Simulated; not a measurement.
# BSi2 (quartet): correlated methods under varied settings at a displaced geometry (v1), part 2 of 2

Gaussian basis; the settings change from run to run.

## Step 8: HF (UHF)/cc-pVDZ

The input, in.yaml:

```yaml
crystal:
  periodic: [false, false, false]
  atoms:
    - {symbol: Si, position_ang: [-0.015433, -0.009008, 1.976141]}
    - {symbol: B, position_ang: [-0.016266, -0.025151, 0.010487]}
    - {symbol: Si, position_ang: [0.031698, 0.034159, -1.986628]}
basis:
  gaussian: {orbitals: cc-pVDZ}
magnetization: {spin_polarized: true, initial_magnetization: 3}
hamiltonian: {xc: hf}
accuracy: high
output: {forces: true, orbitals: {seedname: orbitals}}
```

On the command line:

```console
$ dft run in.yaml --threads 1 --pin off --events-out ev --progress --plain --max-ram 2393MiB
```

Standard output:

```text
Functional definition: HF
  name "HF"
  cite "Fock, Z. Phys. 61, 126 (1930) doi:10.1007/BF01340294"
  parent pbe
  exchange = exact_x
  correlation = 0
981 factors; integrals over basis functions are off by at most 3.3e-9 eV
mean field evaluation 1: about -16388.6076 eV, gradient 7.2e0 eV
mean field evaluation 2: about -16388.7566 eV, gradient 7.2e0 eV
mean field evaluation 4: about -16389.7257 eV, gradient 2.4e0 eV
mean field evaluation 8: about -16389.9931 eV, gradient 2.4e-1 eV
mean field evaluation 16: about -16390.0946 eV, gradient 1.3e0 eV
mean field evaluation 32: about -16390.7270 eV, gradient 5.1e-1 eV
mean field evaluation 64: about -16390.0007 eV, gradient 1.9e-1 eV
mean field evaluation 96: about -16390.7447 eV, gradient 4.7e-1 eV
mean field evaluation 128: about -16390.7448 eV, gradient 2.1e-1 eV
mean field evaluation 160: about -16386.0890 eV, gradient 1.2e1 eV
mean field evaluation 192: about -16390.7471 eV, gradient 1.1e-2 eV
mean field evaluation 224: about -16390.7461 eV, gradient 7.2e-3 eV
mean field evaluation 256: about -16390.7426 eV, gradient 1.4e-1 eV
mean field evaluation 288: about -16390.7446 eV, gradient 1.2e-1 eV
mean field evaluation 320: about -16390.3327 eV, gradient 1.3e0 eV
mean field evaluation 352: about -16390.4770 eV, gradient 6.7e-1 eV
mean field evaluation 384: about -16391.6931 eV, gradient 5.2e-5 eV
mean field evaluation 416: about -16391.6930 eV, gradient 3.9e-3 eV
mean field evaluation 448: about -16391.6895 eV, gradient 5.3e-2 eV
mean field evaluation 480: about -16391.6847 eV, gradient 2.8e-1 eV
mean field evaluation 512: about -16391.6915 eV, gradient 5.9e-4 eV
mean field evaluation 544: about -16391.6877 eV, gradient 7.8e-2 eV
mean field evaluation 576: about -16390.3209 eV, gradient 4.6e-1 eV
mean field evaluation 608: about -16385.3521 eV, gradient 1.8e1 eV
mean field evaluation 640: about -16386.2273 eV, gradient 1.3e1 eV
mean field evaluation 672: about -16391.6919 eV, gradient 1.8e-2 eV
mean field evaluation 704: about -16390.5034 eV, gradient 6.1e-1 eV
mean field evaluation 736: about -16391.6717 eV, gradient 2.7e-1 eV
mean field evaluation 768: about -16391.3744 eV, gradient 1.1e0 eV
mean field evaluation 800: about -16390.3916 eV, gradient 2.5e0 eV
mean field evaluation 832: about -16391.6915 eV, gradient 1.3e-2 eV
mean field evaluation 864: about -16391.6930 eV, gradient 8.2e-3 eV
mean field evaluation 896: about -16390.0990 eV, gradient 6.6e-1 eV
mean field evaluation 928: about -16391.6788 eV, gradient 5.2e-1 eV
mean field evaluation 960: about -16391.6918 eV, gradient 9.9e-3 eV
mean field evaluation 992: about -16391.6926 eV, gradient 1.7e-2 eV
mean field evaluation 1024: about -16389.7366 eV, gradient 5.7e0 eV
mean field evaluation 1056: about -16391.6055 eV, gradient 5.7e-1 eV
mean field evaluation 1088: about -16391.6918 eV, gradient 1.8e-2 eV
mean field evaluation 1120: about -16389.9214 eV, gradient 6.6e-1 eV
mean field -16391.69305904 eV, -602.3836092312 hartree, gradient 1.4e-8 eV, S^2 3.805033; 7 other end points of the search recorded, 0 dependent functions left out
the calculation of the forces begins
reference -16391.69305904 eV, -602.3836092312 hartree; 18, 15 occupied and 32, 35 virtual orbitals, 981 factors
Total energy: -16391.69305904 eV, -602.3836092312 hartree
Atom 0 at    -0.015433    -0.009008     1.976141 Å, force    -0.000922    -0.002903    -0.194990 eV/Å
Atom 1 at    -0.016266    -0.025151     0.010487 Å, force     0.012695     0.017721    -0.260839 eV/Å
Atom 2 at     0.031698     0.034159    -1.986628 Å, force    -0.011773    -0.014818     0.455829 eV/Å
Dipole moment:    -0.001766    -0.002852    -0.015042 e Å
```

Run time: 18 s. Hardware: 1 thread of Intel Xeon Platinum 8488C, shared host.

From the report: ⟨S²⟩ of the determinant 3.805 (pure quartet: 3.75).

## Step 9: MP2 on UHF/cc-pVDZ

Edit in.yaml of step 8 so:

```diff
@@ -7,6 +7,4 @@
 basis:
-  gaussian: {orbitals: cc-pVDZ}
+  gaussian: {orbitals: cc-pVDZ, point_charges: [{charge: 0.50, position_ang: [3.964, -0.112, 0.506]}]}
 magnetization: {spin_polarized: true, initial_magnetization: 3}
-hamiltonian: {xc: hf}
-accuracy: high
-output: {forces: true, orbitals: {seedname: orbitals}}
+correlation: {method: mp2, electrons: outside_noble_gas}
```

Same command.

Standard output:

```text
Functional definition: HF
  name "HF"
  cite "Fock, Z. Phys. 61, 126 (1930) doi:10.1007/BF01340294"
  parent pbe
  exchange = exact_x
  correlation = 0
503 factors; integrals over basis functions are off by at most 9.7e-4 eV
mean field evaluation 1: about -16388.7802 eV, gradient 7.7e0 eV
mean field evaluation 2: about -16388.9248 eV, gradient 7.7e0 eV
mean field evaluation 4: about -16389.9236 eV, gradient 2.4e0 eV
mean field evaluation 8: about -16390.2051 eV, gradient 4.7e-1 eV
mean field evaluation 16: about -16391.7134 eV, gradient 6.1e-1 eV
mean field evaluation 32: about -16391.6938 eV, gradient 3.2e-1 eV
mean field evaluation 64: about -16391.7091 eV, gradient 2.4e-1 eV
mean field evaluation 96: about -16391.6171 eV, gradient 3.0e-1 eV
mean field evaluation 128: about -16389.9389 eV, gradient 1.4e0 eV
mean field evaluation 160: about -16390.0148 eV, gradient 6.9e-1 eV
mean field evaluation 192: about -16390.1913 eV, gradient 8.3e-4 eV
mean field -16391.72674813 eV, -602.3848472824 hartree, gradient 3.1e-6 eV, S^2 3.807699; 11 other end points of the search recorded, 0 dependent functions left out
11 core orbitals not correlated: weight in the atoms' cores, before any rotation towards them, 1.000 or more for the frozen orbitals, at most 0.000 for the correlated occupied ones
reference -16391.72674813 eV, -602.3848472824 hartree; 7, 4 occupied and 32, 35 virtual orbitals, 503 factors
second order -4.77085420 eV of doubles, -0.00000000 eV of singles
Total energy: -16396.49760234 eV, -602.5601729406 hartree
```

It took 3.1 s on 1 thread of Intel Xeon Platinum 8488C, shared host.

From the report: ⟨S²⟩ of the determinant 3.808 (pure quartet: 3.75).

## Step 10: HF (ROHF)/6-31G*

The input, in.yaml:

```yaml
crystal:
  periodic: [false, false, false]
  atoms:
    - {symbol: Si, position_ang: [-0.015433, -0.009008, 1.976141]}
    - {symbol: B, position_ang: [-0.016266, -0.025151, 0.010487]}
    - {symbol: Si, position_ang: [0.031698, 0.034159, -1.986628]}
basis:
  gaussian: {orbitals: "6-31G*"}
magnetization: {spin_polarized: false, initial_magnetization: 3}
hamiltonian: {xc: hf}
output: {forces: true, orbitals: {seedname: orbitals}}
```

Same command.

Standard output:

```text
Functional definition: HF
  name "HF"
  cite "Fock, Z. Phys. 61, 126 (1930) doi:10.1007/BF01340294"
  parent pbe
  exchange = exact_x
  correlation = 0
473 factors; integrals over basis functions are off by at most 8.6e-4 eV
mean field evaluation 1: about -16389.5170 eV, gradient 9.2e0 eV
mean field evaluation 2: about -16389.5384 eV, gradient 9.3e0 eV
mean field evaluation 4: about -16390.4315 eV, gradient 1.3e0 eV
mean field evaluation 8: about -16390.4512 eV, gradient 1.5e-1 eV
mean field evaluation 16: about -16390.4521 eV, gradient 2.2e-6 eV
mean field evaluation 32: about -16390.4518 eV, gradient 1.7e-3 eV
mean field evaluation 64: about -16390.4515 eV, gradient 8.6e-4 eV
mean field evaluation 96: about -16390.4469 eV, gradient 4.2e-1 eV
mean field evaluation 128: about -16390.4510 eV, gradient 2.2e-1 eV
mean field evaluation 160: about -16390.4513 eV, gradient 3.4e-4 eV
mean field -16390.45211759 eV, -602.3380054739 hartree, gradient 2.3e-6 eV, S^2 3.750000; 3 other end points of the search recorded, 0 dependent functions left out
the calculation of the forces begins
reference -16390.45211759 eV, -602.3380054739 hartree; 18, 15 occupied and 35, 38 virtual orbitals, 473 factors
Total energy: -16390.45211759 eV, -602.3380054739 hartree
Atom 0 at    -0.015433    -0.009008     1.976141 Å, force    -0.010633    -0.019493    -0.397103 eV/Å
Atom 1 at    -0.016266    -0.025151     0.010487 Å, force     0.036606     0.054850    -0.255482 eV/Å
Atom 2 at     0.031698     0.034159    -1.986628 Å, force    -0.025973    -0.035357     0.652585 eV/Å
Dipole moment:    -0.004095    -0.006472    -0.015950 e Å
```

It took 2 s on 1 thread of Intel Xeon Platinum 8488C, shared host.

## Step 11: All runs side by side

 † marks a result that the program doubts.

```tsv
level	correlated	functions	energy (eV)	time
MP2 on ROHF/cc-pVDZ	valence	50	-16396.5162	9.5 s
NEVPT4(SD)(5,4)/6-31G †	outside noble gas	35	-16393.0044	3.2 s
CASSCF(3,8)/cc-pVDZ (mean of several states)		50	-16390.6958	21 s
HF (UHF)/STO-3G		23	-16199.2684	0.6 s
CCSD on ROHF/6-31++G**	outside noble gas	65	-16396.4668	30 s
NEVPT2(5,8)/cc-pVDZ	outside noble gas	50	-16396.6916	36 s
HF (UHF)/cc-pVDZ		50	-16391.6931	18 s
MP2 on UHF/cc-pVDZ (beside a point charge)	outside noble gas	50	-16396.4976	3.1 s
HF (ROHF)/6-31G*		53	-16390.4521	2 s
```

## Step 12: Outcome

This closing draws on all 2 parts.

| quantity | value |
| --- | --- |
| runs | 9 |
| quickest | HF (UHF)/STO-3G, 0.6 s |
| slowest | NEVPT2(5,8)/cc-pVDZ, 36 s |

What this shows: Total energies in different bases, with other cores or another treatment of relativity can't be set against each other. NEVPT2(5,8)/cc-pVDZ took 60 times as long as HF (UHF)/STO-3G; the jobs differ in more than the method.
